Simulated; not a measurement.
**Be2H2 (singlet): PBE, r2SCAN, PBE0, B3LYP, r2SCANh over a scan of the angle Be2–Be1–H3, 6-31G**

Aim: run Be2H2 (singlet) with these functionals over a scan of the angle Be2–Be1–H3, and hold them against the top wave-function level at the same points.

The runs use an electronic-structure code, Gaussian basis; 6-31G, all electrons in the functionals.

To be run: PBE, r2SCAN, PBE0, B3LYP, r2SCANh, at 68.0°; 85.0°; 108.6°; 119.9°; 143.8°; 156.3°; 180.0°.

22 further runs of the same task are left out: 12 for a known fault of the program, 4 that didn't finish, 6 set aside as unsound or not needed.

### 1 What is computed

The geometry derives from a PBE0/def2-TZVP stationary point (not a proven minimum). One angle is set to the value named; bond lengths are kept.

4 atoms, charge 0, spin multiplicity 1.

Atoms are counted from 1 here; the program's logs count them from 0.

Bond lengths: Be1–H3 1.348 Å, Be2–H4 1.348 Å.

No dispersion term is added. B3LYP takes the VWN-RPA correlation.

The geometry shown and the zero of energy belong to the point 180.0°. The yardstick, FCI, and other wave-function levels (R restricted, U unrestricted, valence and pair active spaces) come from earlier runs.

### 2 PBE, 68.0°

Input file in.yaml:

```yaml
crystal:
  periodic: [false, false, false]
  atoms:
    - {symbol: Be, position_ang: [-0.985128, 0.000000, 0.588679]}
    - {symbol: Be, position_ang: [0.760378, 0.000000, -0.588679]}
    - {symbol: H, position_ang: [0.132015, 0.000000, 1.342202]}
    - {symbol: H, position_ang: [1.877521, 0.000000, -1.342202]}
basis:
  gaussian: {orbitals: 6-31G}
magnetization: {spin_polarized: true, initial_magnetization: 0}
hamiltonian: {xc: {name: PBE}}
output: {orbitals: {seedname: orbitals}}
```

Command:

```sh
dft run in.yaml --threads 1 --pin off --events-out ev --progress --plain --max-ram 2393MiB
```

The program printed, shortened:

```text
Functional definition: PBE
  name "PBE"
  cite "Perdew, Burke & Ernzerhof, Phys. Rev. Lett. 77, 3865 (1996) doi:10.1103/PhysRevLett.77.3865"
  parent pbe
[...]
314 factors; integrals over basis functions are off by at most 2.1e-4 eV
[...]
mean field -828.92048632 eV, -30.4622660096 hartree, gradient 1.1e-5 eV, S^2 0.520607; 8 other end points of the search recorded, 0 dependent functions left out
reference -828.92051736 eV, -30.4622671506 hartree; 5, 5 occupied and 17, 17 virtual orbitals, 314 factors
Total energy: -828.92051736 eV, -30.4622671506 hartree
```

It took 1.7 s on 1 thread of INTEL XEON PLATINUM 8581C at 2.10GHz, shared host.

From the report: ⟨S²⟩ of the determinant 0.521 (pure singlet: 0.00). The determinant is far from a pure spin state, so its energy mixes those of several spin states (harmless only where they are near-degenerate, as at dissociation).

### 3 PBE, 85.0°

Input file in.yaml:

```yaml
crystal:
  periodic: [false, false, false]
  atoms:
    - {symbol: Be, position_ang: [-0.876091, 0.000000, 0.711214]}
    - {symbol: Be, position_ang: [0.676217, 0.000000, -0.711214]}
    - {symbol: H, position_ang: [0.117403, 0.000000, 1.621584]}
    - {symbol: H, position_ang: [1.669711, 0.000000, -1.621584]}
basis:
  gaussian: {orbitals: 6-31G}
magnetization: {spin_polarized: true, initial_magnetization: 0}
hamiltonian: {xc: {name: PBE}}
output: {orbitals: {seedname: orbitals}}
```

Same command.

The program printed, shortened:

```text
Functional definition: PBE
  name "PBE"
  cite "Perdew, Burke & Ernzerhof, Phys. Rev. Lett. 77, 3865 (1996) doi:10.1103/PhysRevLett.77.3865"
  parent pbe
[...]
314 factors; integrals over basis functions are off by at most 2.1e-4 eV
[...]
mean field -829.21101448 eV, -30.4729427228 hartree, gradient 7.0e-6 eV, S^2 0.104568; 7 other end points of the search recorded, 0 dependent functions left out
reference -829.21104543 eV, -30.4729438600 hartree; 5, 5 occupied and 17, 17 virtual orbitals, 314 factors
Total energy: -829.21104543 eV, -30.4729438600 hartree
```

Run time: 1 s. Hardware: 1 thread of INTEL XEON PLATINUM 8581C at 2.10GHz, shared host.

From the report: ⟨S²⟩ of the determinant 0.105 (pure singlet: 0.00).

### 4 PBE, 108.6°

Input file in.yaml:

```yaml
crystal:
  periodic: [false, false, false]
  atoms:
    - {symbol: Be, position_ang: [-0.693410, 0.000000, 0.854905]}
    - {symbol: Be, position_ang: [0.535213, 0.000000, -0.854905]}
    - {symbol: H, position_ang: [0.092923, 0.000000, 1.949202]}
    - {symbol: H, position_ang: [1.321545, 0.000000, -1.949202]}
basis:
  gaussian: {orbitals: 6-31G}
hamiltonian: {xc: {name: PBE}}
output: {orbitals: {seedname: orbitals}}
```

Same command.

The program printed, shortened:

```text
Functional definition: PBE
  name "PBE"
  cite "Perdew, Burke & Ernzerhof, Phys. Rev. Lett. 77, 3865 (1996) doi:10.1103/PhysRevLett.77.3865"
  parent pbe
[...]
314 factors; integrals over basis functions are off by at most 2.1e-4 eV
[...]
mean field -829.86986870 eV, -30.4971551688 hartree, gradient 6.0e-5 eV, S^2 0.000000; 0 other end points of the search recorded, 0 dependent functions left out
reference -829.86989935 eV, -30.4971562950 hartree; 5, 5 occupied and 17, 17 virtual orbitals, 314 factors
Total energy: -829.86989935 eV, -30.4971562950 hartree
```

Wall time 0.21 s (1 thread of INTEL XEON PLATINUM 8581C at 2.10GHz, shared host).

### 5 PBE, 119.9°

Input file in.yaml:

```yaml
crystal:
  periodic: [false, false, false]
  atoms:
    - {symbol: Be, position_ang: [-0.595037, 0.000000, 0.911231]}
    - {symbol: Be, position_ang: [0.459283, 0.000000, -0.911231]}
    - {symbol: H, position_ang: [0.079740, 0.000000, 2.077628]}
    - {symbol: H, position_ang: [1.134061, 0.000000, -2.077628]}
basis:
  gaussian: {orbitals: 6-31G}
hamiltonian: {xc: {name: PBE}}
output: {orbitals: {seedname: orbitals}}
```

The command is unchanged.

The program printed, shortened:

```text
Functional definition: PBE
  name "PBE"
  cite "Perdew, Burke & Ernzerhof, Phys. Rev. Lett. 77, 3865 (1996) doi:10.1103/PhysRevLett.77.3865"
  parent pbe
[...]
314 factors; integrals over basis functions are off by at most 2.1e-4 eV
[...]
mean field -830.13517537 eV, -30.5069050089 hartree, gradient 2.7e-5 eV, S^2 0.000000; 0 other end points of the search recorded, 0 dependent functions left out
reference -830.13520565 eV, -30.5069061218 hartree; 5, 5 occupied and 17, 17 virtual orbitals, 314 factors
Total energy: -830.13520565 eV, -30.5069061218 hartree
```

Wall time 0.21 s (1 thread of INTEL XEON PLATINUM 8581C at 2.10GHz, shared host).

### 6 PBE, 143.8°

Input file in.yaml:

```yaml
crystal:
  periodic: [false, false, false]
  atoms:
    - {symbol: Be, position_ang: [-0.369170, 0.000000, 1.000636]}
    - {symbol: Be, position_ang: [0.284947, 0.000000, -1.000636]}
    - {symbol: H, position_ang: [0.049472, 0.000000, 2.281473]}
    - {symbol: H, position_ang: [0.703589, 0.000000, -2.281473]}
basis:
  gaussian: {orbitals: 6-31G}
hamiltonian: {xc: {name: PBE}}
output: {orbitals: {seedname: orbitals}}
```

The command is unchanged.

The program printed, shortened:

```text
Functional definition: PBE
  name "PBE"
  cite "Perdew, Burke & Ernzerhof, Phys. Rev. Lett. 77, 3865 (1996) doi:10.1103/PhysRevLett.77.3865"
  parent pbe
[...]
314 factors; integrals over basis functions are off by at most 2.0e-4 eV
[...]
mean field -830.54863036 eV, -30.5220991995 hartree, gradient 7.1e-5 eV, S^2 0.000000; 0 other end points of the search recorded, 0 dependent functions left out
reference -830.54866069 eV, -30.5221003142 hartree; 5, 5 occupied and 17, 17 virtual orbitals, 314 factors
Total energy: -830.54866069 eV, -30.5221003142 hartree
```

It took 0.21 s on 1 thread of INTEL XEON PLATINUM 8581C at 2.10GHz, shared host.

### 7 PBE, 156.3°

Input file in.yaml:

```yaml
crystal:
  periodic: [false, false, false]
  atoms:
    - {symbol: Be, position_ang: [-0.354535, 0.000000, 1.030295]}
    - {symbol: Be, position_ang: [0.077822, 0.000000, -1.030295]}
    - {symbol: H, position_ang: [-0.077822, 0.000000, 2.349095]}
    - {symbol: H, position_ang: [0.354535, 0.000000, -2.349095]}
basis:
  gaussian: {orbitals: 6-31G}
hamiltonian: {xc: {name: PBE}}
output: {orbitals: {seedname: orbitals}}
```

Launched as before.

The program printed, shortened:

```text
Functional definition: PBE
  name "PBE"
  cite "Perdew, Burke & Ernzerhof, Phys. Rev. Lett. 77, 3865 (1996) doi:10.1103/PhysRevLett.77.3865"
  parent pbe
[...]
314 factors; integrals over basis functions are off by at most 1.8e-4 eV
[...]
mean field -830.68477597 eV, -30.5271024584 hartree, gradient 1.7e-5 eV, S^2 0.000000; 0 other end points of the search recorded, 0 dependent functions left out
reference -830.68480675 eV, -30.5271035896 hartree; 5, 5 occupied and 17, 17 virtual orbitals, 314 factors
Total energy: -830.68480675 eV, -30.5271035896 hartree
```

Run time: 0.21 s. Hardware: 1 thread of INTEL XEON PLATINUM 8581C at 2.10GHz, shared host.

### 8 PBE, 180.0°

Input file in.yaml:

```yaml
crystal:
  periodic: [false, false, false]
  atoms:
    - {symbol: Be, position_ang: [0.000000, 0.000000, 1.052730]}
    - {symbol: Be, position_ang: [0.000000, 0.000000, -1.052730]}
    - {symbol: H, position_ang: [0.000000, 0.000000, 2.400248]}
    - {symbol: H, position_ang: [0.000000, 0.000000, -2.400248]}
basis:
  gaussian: {orbitals: 6-31G}
hamiltonian: {xc: {name: PBE}}
output: {orbitals: {seedname: orbitals}}
```

Launched as before.

The program printed, shortened:

```text
Functional definition: PBE
  name "PBE"
  cite "Perdew, Burke & Ernzerhof, Phys. Rev. Lett. 77, 3865 (1996) doi:10.1103/PhysRevLett.77.3865"
  parent pbe
[...]
314 factors; integrals over basis functions are off by at most 1.7e-4 eV
[...]
mean field -830.78970295 eV, -30.5309584538 hartree, gradient 7.7e-6 eV, S^2 0.000000; 0 other end points of the search recorded, 0 dependent functions left out
reference -830.78973427 eV, -30.5309596050 hartree; 5, 5 occupied and 17, 17 virtual orbitals, 314 factors
Total energy: -830.78973427 eV, -30.5309596050 hartree
```

It took 0.21 s on 1 thread of INTEL XEON PLATINUM 8581C at 2.10GHz, shared host.

### 9 r2SCAN, 68.0°

Input file in.yaml:

```yaml
crystal:
  periodic: [false, false, false]
  atoms:
    - {symbol: Be, position_ang: [-0.985128, 0.000000, 0.588679]}
    - {symbol: Be, position_ang: [0.760378, 0.000000, -0.588679]}
    - {symbol: H, position_ang: [0.132015, 0.000000, 1.342202]}
    - {symbol: H, position_ang: [1.877521, 0.000000, -1.342202]}
basis:
  gaussian: {orbitals: 6-31G}
magnetization: {spin_polarized: true, initial_magnetization: 0}
hamiltonian: {xc: {name: r2SCAN}}
```

Launched as before.

The program printed, shortened:

```text
Functional definition: r2SCAN
  name "r2SCAN"
  cite "Furness, Kaplan, Ning, Perdew & Sun, J. Phys. Chem. Lett. 11, 8208 (2020) doi:10.1021/acs.jpclett.0c02405"
  cite "Furness, Kaplan, Ning, Perdew & Sun, J. Phys. Chem. Lett. 11, 9248 (2020) doi:10.1021/acs.jpclett.0c03077"
  parent r2scan
[...]
314 factors; integrals over basis functions are off by at most 2.1e-4 eV
[...]
mean field -830.25149358 eV, -30.5111796244 hartree, gradient 2.0e-5 eV, S^2 0.612877; 7 other end points of the search recorded, 0 dependent functions left out
reference -830.25150461 eV, -30.5111800297 hartree; 5, 5 occupied and 17, 17 virtual orbitals, 314 factors
Total energy: -830.25150461 eV, -30.5111800297 hartree
```

It took 2.1 s on 1 thread of INTEL XEON PLATINUM 8581C at 2.10GHz, shared host.

From the report: ⟨S²⟩ of the determinant 0.613 (pure singlet: 0.00). The determinant is far from a pure spin state, so its energy mixes those of several spin states (harmless only where they are near-degenerate, as at dissociation).

### 10 r2SCAN, 85.0°

Input file in.yaml:

```yaml
crystal:
  periodic: [false, false, false]
  atoms:
    - {symbol: Be, position_ang: [-0.876091, 0.000000, 0.711214]}
    - {symbol: Be, position_ang: [0.676217, 0.000000, -0.711214]}
    - {symbol: H, position_ang: [0.117403, 0.000000, 1.621584]}
    - {symbol: H, position_ang: [1.669711, 0.000000, -1.621584]}
basis:
  gaussian: {orbitals: 6-31G}
magnetization: {spin_polarized: true, initial_magnetization: 0}
hamiltonian: {xc: {name: r2SCAN}}
```

The command is unchanged.

The program printed, shortened:

```text
Functional definition: r2SCAN
  name "r2SCAN"
  cite "Furness, Kaplan, Ning, Perdew & Sun, J. Phys. Chem. Lett. 11, 8208 (2020) doi:10.1021/acs.jpclett.0c02405"
  cite "Furness, Kaplan, Ning, Perdew & Sun, J. Phys. Chem. Lett. 11, 9248 (2020) doi:10.1021/acs.jpclett.0c03077"
  parent r2scan
[...]
314 factors; integrals over basis functions are off by at most 2.1e-4 eV
[...]
mean field -830.48599414 eV, -30.5197973609 hartree, gradient 2.4e-5 eV, S^2 0.266652; 5 other end points of the search recorded, 0 dependent functions left out
reference -830.48600505 eV, -30.5197977618 hartree; 5, 5 occupied and 17, 17 virtual orbitals, 314 factors
Total energy: -830.48600505 eV, -30.5197977618 hartree
```

Run time: 1.7 s. Hardware: 1 thread of INTEL XEON PLATINUM 8581C at 2.10GHz, shared host.

From the report: ⟨S²⟩ of the determinant 0.267 (pure singlet: 0.00).

### 11 r2SCAN, 108.6°

Input file in.yaml:

```yaml
crystal:
  periodic: [false, false, false]
  atoms:
    - {symbol: Be, position_ang: [-0.693410, 0.000000, 0.854905]}
    - {symbol: Be, position_ang: [0.535213, 0.000000, -0.854905]}
    - {symbol: H, position_ang: [0.092923, 0.000000, 1.949202]}
    - {symbol: H, position_ang: [1.321545, 0.000000, -1.949202]}
basis:
  gaussian: {orbitals: 6-31G}
hamiltonian: {xc: {name: r2SCAN}}
output: {forces: true}
```

The command is unchanged.

The program printed, shortened:

```text
Functional definition: r2SCAN
  name "r2SCAN"
  cite "Furness, Kaplan, Ning, Perdew & Sun, J. Phys. Chem. Lett. 11, 8208 (2020) doi:10.1021/acs.jpclett.0c02405"
  cite "Furness, Kaplan, Ning, Perdew & Sun, J. Phys. Chem. Lett. 11, 9248 (2020) doi:10.1021/acs.jpclett.0c03077"
  parent r2scan
[...]
314 factors; integrals over basis functions are off by at most 2.1e-4 eV
[...]
Total energy: -831.12213180 eV, -30.5431749889 hartree
Atom 0 at    -0.693410     0.000000     0.854905 Å, force     1.432165    -0.000000    -0.494934 eV/Å
Atom 1 at     0.535213     0.000000    -0.854905 Å, force    -1.039899     0.000000    -0.485140 eV/Å
Atom 2 at     0.092923     0.000000     1.949202 Å, force    -0.679058    -0.000000     0.934386 eV/Å
Atom 3 at     1.321545     0.000000    -1.949202 Å, force     0.286792    -0.000000     0.045688 eV/Å
Dipole moment:    -0.379905    -0.000000     0.167425 e Å
```

It took 0.54 s on 1 thread of INTEL XEON PLATINUM 8581C at 2.10GHz, shared host.

### 12 r2SCAN, 119.9°

Input file in.yaml:

```yaml
crystal:
  periodic: [false, false, false]
  atoms:
    - {symbol: Be, position_ang: [-0.595037, 0.000000, 0.911231]}
    - {symbol: Be, position_ang: [0.459283, 0.000000, -0.911231]}
    - {symbol: H, position_ang: [0.079740, 0.000000, 2.077628]}
    - {symbol: H, position_ang: [1.134061, 0.000000, -2.077628]}
basis:
  gaussian: {orbitals: 6-31G}
hamiltonian: {xc: {name: r2SCAN}}
```

The command is unchanged.

The program printed, shortened:

```text
Functional definition: r2SCAN
  name "r2SCAN"
  cite "Furness, Kaplan, Ning, Perdew & Sun, J. Phys. Chem. Lett. 11, 8208 (2020) doi:10.1021/acs.jpclett.0c02405"
  cite "Furness, Kaplan, Ning, Perdew & Sun, J. Phys. Chem. Lett. 11, 9248 (2020) doi:10.1021/acs.jpclett.0c03077"
  parent r2scan
[...]
314 factors; integrals over basis functions are off by at most 2.1e-4 eV
[...]
mean field -831.39221903 eV, -30.5531005115 hartree, gradient 2.8e-5 eV, S^2 0.000000; 0 other end points of the search recorded, 0 dependent functions left out
reference -831.39222811 eV, -30.5531008453 hartree; 5, 5 occupied and 17, 17 virtual orbitals, 314 factors
Total energy: -831.39222811 eV, -30.5531008453 hartree
```

Wall time 0.53 s (1 thread of INTEL XEON PLATINUM 8581C at 2.10GHz, shared host).

### 13 r2SCAN, 143.8°

Input file in.yaml:

```yaml
crystal:
  periodic: [false, false, false]
  atoms:
    - {symbol: Be, position_ang: [-0.369170, 0.000000, 1.000636]}
    - {symbol: Be, position_ang: [0.284947, 0.000000, -1.000636]}
    - {symbol: H, position_ang: [0.049472, 0.000000, 2.281473]}
    - {symbol: H, position_ang: [0.703589, 0.000000, -2.281473]}
basis:
  gaussian: {orbitals: 6-31G}
hamiltonian: {xc: {name: r2SCAN}}
output: {forces: true}
```

Same command.

The program printed, shortened:

```text
Functional definition: r2SCAN
  name "r2SCAN"
  cite "Furness, Kaplan, Ning, Perdew & Sun, J. Phys. Chem. Lett. 11, 8208 (2020) doi:10.1021/acs.jpclett.0c02405"
  cite "Furness, Kaplan, Ning, Perdew & Sun, J. Phys. Chem. Lett. 11, 9248 (2020) doi:10.1021/acs.jpclett.0c03077"
  parent r2scan
[...]
314 factors; integrals over basis functions are off by at most 2.0e-4 eV
[...]
Total energy: -831.81316751 eV, -30.5685700827 hartree
Atom 0 at    -0.369170     0.000000     1.000636 Å, force     0.895171     0.000000    -0.184731 eV/Å
Atom 1 at     0.284947     0.000000    -1.000636 Å, force    -0.539747    -0.000000    -0.072700 eV/Å
Atom 2 at     0.049472     0.000000     2.281473 Å, force    -0.488548     0.000000     0.322732 eV/Å
Atom 3 at     0.703589     0.000000    -2.281473 Å, force     0.133124     0.000000    -0.065302 eV/Å
Dipole moment:    -0.220370    -0.000000     0.034378 e Å
```

It took 0.48 s on 1 thread of INTEL XEON PLATINUM 8581C at 2.10GHz, shared host.

### 14 r2SCAN, 156.3°

Input file in.yaml:

```yaml
crystal:
  periodic: [false, false, false]
  atoms:
    - {symbol: Be, position_ang: [-0.354535, 0.000000, 1.030295]}
    - {symbol: Be, position_ang: [0.077822, 0.000000, -1.030295]}
    - {symbol: H, position_ang: [-0.077822, 0.000000, 2.349095]}
    - {symbol: H, position_ang: [0.354535, 0.000000, -2.349095]}
basis:
  gaussian: {orbitals: 6-31G}
hamiltonian: {xc: {name: r2SCAN}}
output: {forces: true}
```

Same command.

The program printed, shortened:

```text
Functional definition: r2SCAN
  name "r2SCAN"
  cite "Furness, Kaplan, Ning, Perdew & Sun, J. Phys. Chem. Lett. 11, 8208 (2020) doi:10.1021/acs.jpclett.0c02405"
  cite "Furness, Kaplan, Ning, Perdew & Sun, J. Phys. Chem. Lett. 11, 9248 (2020) doi:10.1021/acs.jpclett.0c03077"
  parent r2scan
[...]
314 factors; integrals over basis functions are off by at most 1.8e-4 eV
[...]
Total energy: -831.95108519 eV, -30.5736384639 hartree
Atom 0 at    -0.354535     0.000000     1.030295 Å, force     0.617850    -0.000000    -0.128789 eV/Å
Atom 1 at     0.077822     0.000000    -1.030295 Å, force    -0.360454    -0.000000     0.016987 eV/Å
Atom 2 at    -0.077822     0.000000     2.349095 Å, force    -0.342221     0.000000     0.189322 eV/Å
Atom 3 at     0.354535     0.000000    -2.349095 Å, force     0.084825     0.000000    -0.077521 eV/Å
Dipole moment:    -0.147125    -0.000000     0.013753 e Å
```

It took 0.48 s on 1 thread of INTEL XEON PLATINUM 8581C at 2.10GHz, shared host.

### 15 r2SCAN, 180.0°

Input file in.yaml:

```yaml
crystal:
  periodic: [false, false, false]
  atoms:
    - {symbol: Be, position_ang: [0.000000, 0.000000, 1.052730]}
    - {symbol: Be, position_ang: [0.000000, 0.000000, -1.052730]}
    - {symbol: H, position_ang: [0.000000, 0.000000, 2.400248]}
    - {symbol: H, position_ang: [0.000000, 0.000000, -2.400248]}
basis:
  gaussian: {orbitals: 6-31G}
hamiltonian: {xc: {name: r2SCAN}}
```

Same command.

The program printed, shortened:

```text
Functional definition: r2SCAN
  name "r2SCAN"
  cite "Furness, Kaplan, Ning, Perdew & Sun, J. Phys. Chem. Lett. 11, 8208 (2020) doi:10.1021/acs.jpclett.0c02405"
  cite "Furness, Kaplan, Ning, Perdew & Sun, J. Phys. Chem. Lett. 11, 9248 (2020) doi:10.1021/acs.jpclett.0c03077"
  parent r2scan
[...]
314 factors; integrals over basis functions are off by at most 1.7e-4 eV
[...]
mean field -832.05652418 eV, -30.5775132756 hartree, gradient 5.7e-5 eV, S^2 0.000000; 0 other end points of the search recorded, 0 dependent functions left out
reference -832.05653347 eV, -30.5775136168 hartree; 5, 5 occupied and 17, 17 virtual orbitals, 314 factors
Total energy: -832.05653347 eV, -30.5775136168 hartree
```

Run time: 0.42 s. Hardware: 1 thread of INTEL XEON PLATINUM 8581C at 2.10GHz, shared host.

### 16 PBE0, 68.0°

Input file in.yaml:

```yaml
crystal:
  periodic: [false, false, false]
  atoms:
    - {symbol: Be, position_ang: [-0.985128, 0.000000, 0.588679]}
    - {symbol: Be, position_ang: [0.760378, 0.000000, -0.588679]}
    - {symbol: H, position_ang: [0.132015, 0.000000, 1.342202]}
    - {symbol: H, position_ang: [1.877521, 0.000000, -1.342202]}
basis:
  gaussian: {orbitals: 6-31G}
magnetization: {spin_polarized: true, initial_magnetization: 0}
hamiltonian: {xc: {name: PBE0}}
output: {orbitals: {seedname: orbitals}}
```

The command is unchanged.

The program printed, shortened:

```text
Functional definition: PBE0
  name "PBE0"
  cite "Adamo & Barone, J. Chem. Phys. 110, 6158 (1999) doi:10.1063/1.478522"
  cite "Perdew, Burke & Ernzerhof, Phys. Rev. Lett. 77, 3865 (1996) doi:10.1103/PhysRevLett.77.3865"
  parent pbe
[...]
314 factors; integrals over basis functions are off by at most 2.1e-4 eV
[...]
mean field -829.32745158 eV, -30.4772217071 hartree, gradient 2.2e-5 eV, S^2 0.540229; 5 other end points of the search recorded, 0 dependent functions left out
reference -829.32747486 eV, -30.4772225629 hartree; 5, 5 occupied and 17, 17 virtual orbitals, 314 factors
Total energy: -829.32747486 eV, -30.4772225629 hartree
```

Run time: 0.81 s. Hardware: 1 thread of INTEL XEON PLATINUM 8581C at 2.10GHz, shared host.

From the report: ⟨S²⟩ of the determinant 0.540 (pure singlet: 0.00). The determinant is far from a pure spin state, so its energy mixes those of several spin states (harmless only where they are near-degenerate, as at dissociation).

### 17 PBE0, 85.0°

Input file in.yaml:

```yaml
crystal:
  periodic: [false, false, false]
  atoms:
    - {symbol: Be, position_ang: [-0.876091, 0.000000, 0.711214]}
    - {symbol: Be, position_ang: [0.676217, 0.000000, -0.711214]}
    - {symbol: H, position_ang: [0.117403, 0.000000, 1.621584]}
    - {symbol: H, position_ang: [1.669711, 0.000000, -1.621584]}
basis:
  gaussian: {orbitals: 6-31G}
magnetization: {spin_polarized: true, initial_magnetization: 0}
hamiltonian: {xc: {name: PBE0}}
output: {orbitals: {seedname: orbitals}}
```

Same command.

The program printed, shortened:

```text
Functional definition: PBE0
  name "PBE0"
  cite "Adamo & Barone, J. Chem. Phys. 110, 6158 (1999) doi:10.1063/1.478522"
  cite "Perdew, Burke & Ernzerhof, Phys. Rev. Lett. 77, 3865 (1996) doi:10.1103/PhysRevLett.77.3865"
  parent pbe
[...]
314 factors; integrals over basis functions are off by at most 2.1e-4 eV
[...]
mean field -829.64560884 eV, -30.4889137709 hartree, gradient 8.6e-6 eV, S^2 0.081556; 4 other end points of the search recorded, 0 dependent functions left out
reference -829.64563197 eV, -30.4889146211 hartree; 5, 5 occupied and 17, 17 virtual orbitals, 314 factors
Total energy: -829.64563197 eV, -30.4889146211 hartree
```

It took 0.87 s on 1 thread of INTEL XEON PLATINUM 8581C at 2.10GHz, shared host.

From the report: ⟨S²⟩ of the determinant 0.082 (pure singlet: 0.00).

(Part 1 of 3 ends here.)

Hardware used for the timed runs behind this: one thread of Intel Xeon Platinum 8581C. The machines were shared, and the program was a development build.
